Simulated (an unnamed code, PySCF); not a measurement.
Species: C4H6, charge 0, multiplicity 1. 
Geometry from a B3LYP-D3(BJ)/def2-TZVP (unnamed code) optimisation:
SMILES: C1[C@H]2[C@@H]1C2
```xyz
10

C     -0.0068     1.1349     0.3090
C      0.0062    -1.1329     0.3165
C      0.7428     0.0032    -0.3166
C     -0.7422    -0.0053    -0.3179
H     -0.0083     1.2368     1.3937
H     -0.0117     2.0774    -0.2278
H      0.0058    -1.2276     1.4018
H      0.0121    -2.0789    -0.2142
H      1.4255     0.0044    -1.1486
H     -1.4234    -0.0119    -1.1511
```


Quantity: enthalpy of formation at 298 K (from the atomisation energy, B3LYP-D3(BJ)/def2-TZVP harmonic zero-point and thermal terms from PySCF, and the atoms' enthalpies of formation in the G2/97 table; no spin-orbit terms, and no core term in the frozen-core levels), in kcal/mol. Cores are frozen in the correlated levels unless marked. UHF or UKS for open shells. Spin-orbit coupling is left out. Non-relativistic. The coupled-cluster limit lacks core correlation, which all-electron functionals hold. Basis-set limits of correlation are two-point, X^-3; Hartree-Fock from the larger set. [CCSD(T)-MP2]/basis is that difference in the basis named.

Measured: 51.9 kcal/mol (G2/97 table in ASE (Curtiss et al.)); it holds spin-orbit and relativistic effects, which these rows lack, and core correlation, which the frozen-core levels lack. This is an older compilation, not checked against later work.

```
level                                                     program  enthalpy of formation at 298 K (kcal/mol)  error against measurement
-------------------------------------------------  --------------  -----------------------------------------  -------------------------
revPBE-D4/def2-TZVPD                              unnamed + dftd4                                       49.4                       -2.5
r2SCANh-D4/def2-TZVPD                             unnamed + dftd4                                       53.7                        1.8
HSE06-D4/def2-TZVPD                               unnamed + dftd4                                       39.1                      -12.8
B2PLYP-D4/def2-TZVPD                              unnamed + dftd4                                       64.1                       12.2
MP2/6-31G                                                 unnamed                                      191.2                      139.3
CCSD/6-31G                                                unnamed                                      201.3                      149.4
RI-MP2/CBS(cc-pVTZ,cc-pVQZ)+[CCSD(T)-MP2]/cc-pVTZ         unnamed                                       56.0                        4.1
```
